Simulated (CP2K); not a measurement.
**C5H12S (tert-butyl methyl sulfide), step by step**

Wanted: a structure relaxation (RM1), then the harmonic vibrations of C5H12S (tert-butyl methyl sulfide). 

The results are computed with CP2K 2026.2.

1 further run of the same task is left out (set aside as unsound or not needed).

**Measured values to compare with.**

From CRC Handbook of Chemistry and Physics, for the gas at 298.15 K: heat of formation -29 kcal/mol.

The results are compared with them further down.

## (1) The structure to begin with

C5H12S: 18 atoms, total charge 0, spin state singlet. As SMILES, `CSC(C)(C)C`. The coordinates come from a GFN2-xTB relaxation. This is one conformer, not always the lowest. The run starts from this shape.

Some bond lengths: C1–S2 1.814 Å, S2–C3 1.859 Å, C3–C4 1.523 Å, C3–C5 1.525 Å, C3–C6 1.522 Å, C1–H7 1.086 Å, C1–H8 1.086 Å, C1–H9 1.085 Å, C4–H10 1.088 Å, C4–H11 1.088 Å, C4–H12 1.089 Å, C5–H13 1.087 Å, C5–H14 1.088 Å, C5–H15 1.087 Å, C6–H16 1.088 Å, C6–H17 1.089 Å. Some angles: C1–S2–C3 103.7°, S2–C3–C4 109.9°, S2–C3–C5 104.4°, S2–C3–C6 109.9°, C4–C3–C5 110.4°, C4–C3–C6 111.5°, C5–C3–C6 110.4°, S2–C1–H7 110.4°, S2–C1–H8 110.4°, S2–C1–H9 105.5°.

## (2) A geometry optimisation at RM1 (run 1)

molecule.inp

```
&GLOBAL
 PROJECT_NAME molecule
 RUN_TYPE GEO_OPT
 PRINT_LEVEL LOW
&END GLOBAL
&FORCE_EVAL
 METHOD QS
 &DFT
  CHARGE 0
  MULTIPLICITY 1
  ! Quickstep
  &QS
   METHOD RM1
   EPS_DEFAULT 1.0E-10
   &SE
    &COULOMB
     CUTOFF [angstrom] 50
     RC_RANGE [angstrom] 0
    &END COULOMB
    &EXCHANGE
     CUTOFF [angstrom] 50
     RC_RANGE [angstrom] 0
    &END EXCHANGE
   &END SE
  &END QS
  ! cluster boundary conditions
  &POISSON
   PERIODIC NONE
   POISSON_SOLVER ANALYTIC
  &END POISSON
  &SCF
   SCF_GUESS ATOMIC
   EPS_SCF 1.0E-07
   MAX_SCF 80
   &DIAGONALIZATION
    ALGORITHM STANDARD
   &END DIAGONALIZATION
   &MIXING
    METHOD DIRECT_P_MIXING
    ALPHA 0.4
   &END MIXING
  &END SCF
  ! extra output
  &PRINT
   &MOMENTS
    PERIODIC F
    REFERENCE COM
    MAX_MOMENT 1
   &END MOMENTS
   &MULLIKEN OFF
   &END MULLIKEN
   &HIRSHFELD OFF
   &END HIRSHFELD
  &END PRINT
 &END DFT
 &SUBSYS
  &CELL
   ABC [angstrom] 12.6 12.5 12
   PERIODIC NONE
  &END CELL
  &COORD
   C     -1.440350    -1.568720    -1.192570
   S     -1.300940     0.230350    -1.002240
   C      0.151920     0.442580     0.138720
   C      1.404640    -0.139350    -0.501690
   C      0.289850     1.953220     0.300220
   C     -0.143050    -0.210860     1.481510
   H     -0.543520    -1.970560    -1.654090
   H     -1.629710    -2.037270    -0.231700
   H     -2.290370    -1.726650    -1.848870
   H      1.340750    -1.222350    -0.581620
   H      1.551430     0.277110    -1.495780
   H      2.274000     0.102320     0.107670
   H      0.461390     2.423050    -0.665300
   H      1.125910     2.185300     0.957070
   H     -0.618370     2.372570     0.726720
   H     -1.083380     0.158770     1.884840
   H      0.652780     0.023790     2.186720
   H     -0.202990    -1.293280     1.390400
  &END COORD
  &TOPOLOGY
   &CENTER_COORDINATES
   &END CENTER_COORDINATES
  &END TOPOLOGY
 &END SUBSYS
&END FORCE_EVAL
! ionic moves
&MOTION
 &GEO_OPT
  OPTIMIZER BFGS
  MAX_ITER 100
  MAX_FORCE 1.0E-04
  RMS_FORCE 6.7E-05
 &END GEO_OPT
 &PRINT
  &TRAJECTORY
   &EACH
    GEO_OPT 1
   &END EACH
  &END TRAJECTORY
  &FORCES ON
   &EACH
    GEO_OPT 1
   &END EACH
  &END FORCES
  &RESTART OFF
  &END RESTART
  &RESTART_HISTORY OFF
  &END RESTART_HISTORY
 &END PRINT
&END MOTION
```

On the command line:

```
$ OMP_NUM_THREADS=1 cp2k.psmp molecule.inp > molecule.out
```

The log of the run:

```text
CP2K| version string:                                       CP2K version 2026.2
 CP2K| Input file name                                              molecule.inp

 GLOBAL| Basis set file name                                           BASIS_SET
 GLOBAL| Potential file name                                           POTENTIAL
 GLOBAL| Coordinate file name                                      __STD_INPUT__
 GLOBAL| Method name                                                        CP2K
 GLOBAL| Project name                                                   molecule
 GLOBAL| Run type                                                        GEO_OPT
 GLOBAL| FFT library                                                       FFTW3
 GLOBAL| Diagonalization library                                       ScaLAPACK
 GLOBAL| Global print level                                                  LOW
 GLOBAL| Total number of message passing processes                             1
 GLOBAL| Number of threads for this process                                    1
 GLOBAL| CPU model name                                                  UNKNOWN

 GENERATE|  Preliminary Number of Bonds generated:                             0
 GENERATE|  Achieved consistency in connectivity generation.

                                   2008 - 2015

 SEMIEMPIRICAL|                             Coulomb Integral cutoff/taper values
 SEMIEMPIRICAL| Cutoff [a.u.]                                             94.486
 SEMIEMPIRICAL| Taper  [a.u.]                                             94.486
 SEMIEMPIRICAL| Range  [a.u.]                                              0.000

 SEMIEMPIRICAL|                            Exchange Integral cutoff/taper values
 SEMIEMPIRICAL| Cutoff [a.u.]                                             94.486
 SEMIEMPIRICAL| Taper  [a.u.]                                             94.486
 SEMIEMPIRICAL| Range  [a.u.]                                              0.000

 TOTAL NUMBERS AND MAXIMUM NUMBERS

  Total number of            - Atomic kinds:                                   3
                             - Atoms:                                         18
                             - Shell sets:                                    24
                             - Shells:                                        24
                             - Primitive Cartesian functions:                144
                             - Cartesian basis functions:                     36
                             - Spherical basis functions:                     36

  Maximum angular momentum of the orbital basis functions:                     1

 SCF PARAMETERS         Density guess:                                    ATOMIC
                        --------------------------------------------------------
                        max_scf:                                              80
                        max_scf_history:                                       0
                        max_diis:                                              4
                        --------------------------------------------------------
                        eps_scf:                                        1.00E-07
                        eps_scf_history:                                0.00E+00
                        eps_diis:                                       1.00E-01
                        eps_eigval:                                     1.00E-05
                        --------------------------------------------------------
                        level_shift [a.u.]:                             0.000000
                        --------------------------------------------------------
                        Mixing method:                           DIRECT_P_MIXING
                        --------------------------------------------------------
                        No outer SCF

 BFGS| Use rational function optimization for step estimation:                NO
 BFGS| Use model Hessian for initial guess:                                  YES
 BFGS| Restart Hessian:                                                       NO
 BFGS| Trust radius:                                                       0.472

 *******************************************************************************
 ***                     STARTING GEOMETRY OPTIMIZATION                      ***
 ***                                   BFGS                                  ***
 *******************************************************************************

 Extrapolation method: initial_guess

 Number of electrons:                                                         38
 Number of occupied orbitals:                                                 19
 Number of molecular orbitals:                                                19

 Number of orbital functions:                                                 36
 Number of independent orbital functions:                                     36

 SCF WAVEFUNCTION OPTIMIZATION

[... 34 lines left out ...]
 SE_DIPOLE| Dipole type                                             non-periodic
[... 29 lines left out ...]
  Step     Update method      Time    Convergence         Total energy    Change
[... 29 lines left out ...]
 SE_DIPOLE| Moment [a.u.]          -0.46162109       0.41772446      -0.34024810
[... 19 lines left out ...]
 OPT| Maximum step size is converged                                          NO
[... 10 lines left out ...]
 OPT| Convergence limit for RMS gradient                            0.0000670000
[... 45 lines left out ...]
  Heat of formation [kcal/mol]:                               -30.44658731110032
[... 11 lines left out ...]
 OPT| Total energy [hartree]                                      -36.2574497032
[... 17 lines left out ...]
 OPT| Convergence limit for maximum gradient                        0.0001000000
[... 40 lines left out ...]
  *** SCF run converged in    14 steps ***
[... 13 lines left out ...]
 SE_DIPOLE| Moment [Debye]         -1.17202237       1.04190923      -0.86449739
[... 21 lines left out ...]
 OPT| Convergence limit for RMS step size                           0.0015000000
[... 8 lines left out ...]
 OPT| RMS gradient is converged                                               NO
[... 47 lines left out ...]
 SE_DIPOLE| Dipole type                                             non-periodic
[... 19 lines left out ...]
 OPT| Convergence limit for maximum step size                       0.0030000000
[... 8 lines left out ...]
 OPT| Maximum gradient is converged                                           NO
[... 46 lines left out ...]
  Total energy [eV]:                                         -986.61869942843998
[... 7 lines left out ...]
 SE_DIPOLE| Derivative [a.u.]       0.00000000       0.00000000       0.00000000
[... 21 lines left out ...]
 OPT| RMS step size is converged                                              NO
[... 26 lines left out ...]
  Step     Update method      Time    Convergence         Total energy    Change
[... 28 lines left out ...]
 SE_DIPOLE| Moment [a.u.]          -0.45724496       0.40733876      -0.33701500
[... 19 lines left out ...]
 OPT| Maximum step size is converged                                          NO
[... 10 lines left out ...]
 OPT| Convergence limit for RMS gradient                            0.0000670000
[... 46 lines left out ...]
  Heat of formation [kcal/mol]:                               -30.53130175651769
[... 11 lines left out ...]
 OPT| Total energy [hartree]                                      -36.2575847042
[... 17 lines left out ...]
 OPT| Convergence limit for maximum gradient                        0.0001000000
[... 39 lines left out ...]
  *** SCF run converged in    13 steps ***
[... 13 lines left out ...]
 SE_DIPOLE| Moment [Debye]         -1.16027548       1.03654685      -0.85416421
[... 21 lines left out ...]
 OPT| Convergence limit for RMS step size                           0.0015000000
[... 8 lines left out ...]
 OPT| RMS gradient is converged                                               NO
[... 43 lines left out ...]
 SE_DIPOLE| Dipole type                                             non-periodic
[... 19 lines left out ...]
 OPT| Convergence limit for maximum step size                       0.0030000000
[... 8 lines left out ...]
 OPT| Maximum gradient is converged                                           NO
[... 42 lines left out ...]
  Total energy [eV]:                                         -986.61940424227748
[... 7 lines left out ...]
 SE_DIPOLE| Derivative [a.u.]       0.00000000       0.00000000       0.00000000
[... 21 lines left out ...]
 OPT| RMS step size is converged                                              NO
[... 26 lines left out ...]
  Step     Update method      Time    Convergence         Total energy    Change
[... 25 lines left out ...]
 SE_DIPOLE| Moment [a.u.]          -0.45748554       0.40911428      -0.33630908
[... 19 lines left out ...]
 OPT| Maximum step size is converged                                          NO
[... 10 lines left out ...]
 OPT| Convergence limit for RMS gradient                            0.0000670000
[... 46 lines left out ...]
  Heat of formation [kcal/mol]:                               -30.54091695949409
[... 11 lines left out ...]
 OPT| Total energy [hartree]                                      -36.2576000270
[... 17 lines left out ...]
 OPT| Convergence limit for maximum gradient                        0.0001000000
[... 40 lines left out ...]
  *** SCF run converged in    14 steps ***
[... 6 lines left out ...]
  Total energy [eV]:                                         -986.61948508229739

  Atomic reference energy [eV]:                               985.29509265092406
  Heat of formation [kcal/mol]:                               -30.54121743166525

 SE_DIPOLE| Dipole type                                             non-periodic
 SE_DIPOLE| Moment [a.u.]          -0.45714656       0.40860612      -0.33583544
 SE_DIPOLE| Moment [Debye]         -1.16195055       1.03857306      -0.85360846
 SE_DIPOLE| Derivative [a.u.]       0.00000000       0.00000000       0.00000000

 ENERGY| Total FORCE_EVAL ( QS ) energy [hartree]            -36.257600505847904

 OPT| **************************************************************************
 OPT| Step number                                                             13
 OPT| Optimization method                                                   BFGS
 OPT| Total energy [hartree]                                      -36.2576005058
 OPT| Effective energy change [hartree]                            -0.0000004788
 OPT| Predicted energy change [hartree]                            -0.0000003483
 OPT| Scaling factor                                                0.0000000000
 OPT| Step size                                                     0.0020742306
 OPT| Trust radius                                                  0.4724315332
 OPT| Decrease in energy                                                     YES
 OPT| Used time [s]                                                        0.035
 OPT|
 OPT| Maximum step size                                             0.0020742306
 OPT| Convergence limit for maximum step size                       0.0030000000
 OPT| Maximum step size is converged                                         YES
 OPT|
 OPT| RMS step size                                                 0.0007199101
 OPT| Convergence limit for RMS step size                           0.0015000000
 OPT| RMS step size is converged                                             YES
 OPT|
 OPT| Maximum gradient                                              0.0000649892
 OPT| Convergence limit for maximum gradient                        0.0001000000
 OPT| Maximum gradient is converged                                          YES
 OPT|
 OPT| RMS gradient                                                  0.0000269591
 OPT| Convergence limit for RMS gradient                            0.0000670000
 OPT| RMS gradient is converged                                              YES
 OPT| **************************************************************************
 OPT| Estimated peak process memory after this step [MiB]                    139

 *******************************************************************************
 ***                    GEOMETRY OPTIMIZATION COMPLETED                      ***
 *******************************************************************************

 write_final_structure: Optimization converged, writing XYZ file gladly:
  molecule-FINAL-1_13.xyz

 write_final_structure: Optimization converged, writing CIF file gladly:
  molecule-FINAL-1_13.cif

 write_final_structure: Done!

                    Reevaluating energy at the minimum

 Extrapolation method: ASPC

 Number of electrons:                                                         38
 Number of occupied orbitals:                                                 19
 Number of molecular orbitals:                                                19

 Number of orbital functions:                                                 36
 Number of independent orbital functions:                                     36

 SCF WAVEFUNCTION OPTIMIZATION

  Step     Update method      Time    Convergence         Total energy    Change
  ------------------------------------------------------------------------------
     1 P_Mix/Diag. 0.40E+00    0.0     0.00028353       -36.2576000052 -3.63E+01
     2 P_Mix/Diag. 0.40E+00    0.0     0.00022623       -36.2576001301 -1.25E-07
     3 DIIS/Diag.  0.33E-04    0.0     0.00034980       -36.2576002326 -1.03E-07
     4 DIIS/Diag.  0.56E-05    0.0     0.00001136       -36.2576005051 -2.72E-07
     5 DIIS/Diag.  0.98E-05    0.0     0.00002859       -36.2576005039  1.19E-09
     6 DIIS/Diag.  0.15E-05    0.0     0.00000676       -36.2576005058 -1.89E-09
     7 DIIS/Diag.  0.46E-06    0.0     0.00000071       -36.2576005058 -4.04E-11
     8 DIIS/Diag.  0.21E-06    0.0     0.00000031       -36.2576005058 -2.70E-12
     9 DIIS/Diag.  0.17E-06    0.0     0.00000006       -36.2576005058 -3.98E-13

  *** SCF run converged in     9 steps ***

  Core-core repulsion energy [eV]:                           3550.03620460806587
  Core Hamiltonian energy [eV]:                             -1503.54766649164890
  Two-electron integral energy [eV]:                        -6066.21604639740053
  Electronic energy [eV]:                                   -4536.65568969034939

  Total energy [eV]:                                         -986.61948508228352

  Atomic reference energy [eV]:                               985.29509265092406
  Heat of formation [kcal/mol]:                               -30.54121743134422

 SE_DIPOLE| Dipole type                                             non-periodic
 SE_DIPOLE| Moment [a.u.]          -0.45714603       0.40860607      -0.33583499
 SE_DIPOLE| Moment [Debye]         -1.16194919       1.03857293      -0.85360733
 SE_DIPOLE| Derivative [a.u.]       0.00000000       0.00000000       0.00000000

 ENERGY| Total FORCE_EVAL ( QS ) energy [hartree]            -36.257600505847407

 MEMORY| Estimated peak process memory [MiB]                                 139

 -------------------------------------------------------------------------------
 -                                                                             -
 -                                T I M I N G                                  -
 -                                                                             -
 -------------------------------------------------------------------------------
 SUBROUTINE                       CALLS  ASD         SELF TIME        TOTAL TIME
                                MAXIMUM       AVERAGE  MAXIMUM  AVERAGE  MAXIMUM
 CP2K                                 1  1.0    0.003    0.003    0.495    0.495
 cp_geo_opt                           1  2.0    0.000    0.000    0.488    0.488
 geoopt_bfgs                          1  3.0    0.004    0.004    0.488    0.488
 cp_eval_at                          15  4.0    0.002    0.002    0.469    0.469
 qs_forces                           14  5.0    0.001    0.001    0.444    0.444
 qs_energies                         15  5.9    0.001    0.001    0.419    0.419
 scf_env_do_scf                      15  6.9    0.000    0.000    0.380    0.380
 scf_env_do_scf_inner_loop          195  8.0    0.012    0.012    0.379    0.379
 qs_scf_new_mos                     195  9.0    0.002    0.002    0.241    0.241
 calculate_dm_sparse                209 10.0    0.001    0.001    0.126    0.126
 cp_dbcsr_plus_fm_fm_t              209 11.0    0.002    0.002    0.125    0.125
 rebuild_ks_matrix                  209  9.8    0.000    0.000    0.117    0.117
 build_se_fock_matrix               209 10.8    0.002    0.002    0.116    0.116
 qs_ks_update_qs_env                195  9.0    0.001    0.001    0.104    0.104
 dbcsr_multiply_generic             209 12.0    0.007    0.007    0.101    0.101
 -------------------------------------------------------------------------------

 -------------------------------------------------------------------------------
```

Wall time 0.75 s (1 thread of Arm Neoverse V1, shared host).

The path in brief:

```csv
step,energy from the first frame kept (eV),largest force (eV/Å)
1,0.0000,0.4466
2,-0.0068,0.2402
3,-0.0094,0.0834
4,-0.0099,0.0413
5,-0.0101,0.0204
6,-0.0103,0.0361
7,-0.0105,0.0360
8,-0.0107,0.0236
9,-0.0108,0.0104
10,-0.0108,0.0152
11,-0.0109,0.0148
12,-0.0109,0.0075
13,-0.0109,0.0038
14,-0.0109,0.0038
```

After the run. Some bond lengths: C1–S2 1.790 Å, S2–C3 1.839 Å, C3–C4 1.517 Å, C3–C5 1.521 Å, C3–C6 1.517 Å, C1–H7 1.094 Å, C1–H8 1.094 Å, C1–H9 1.097 Å, C4–H10 1.099 Å, C4–H11 1.100 Å, C4–H12 1.101 Å, C5–H13 1.100 Å, C5–H14 1.100 Å, C5–H15 1.100 Å, C6–H16 1.100 Å, C6–H17 1.101 Å. Some angles: C1–S2–C3 104.2°, S2–C3–C4 110.4°, S2–C3–C5 103.6°, S2–C3–C6 110.4°, C4–C3–C5 110.6°, C4–C3–C6 110.9°, C5–C3–C6 110.6°, S2–C1–H7 112.7°, S2–C1–H8 112.7°, S2–C1–H9 106.9°.

(Continued in part 2 of 2.)
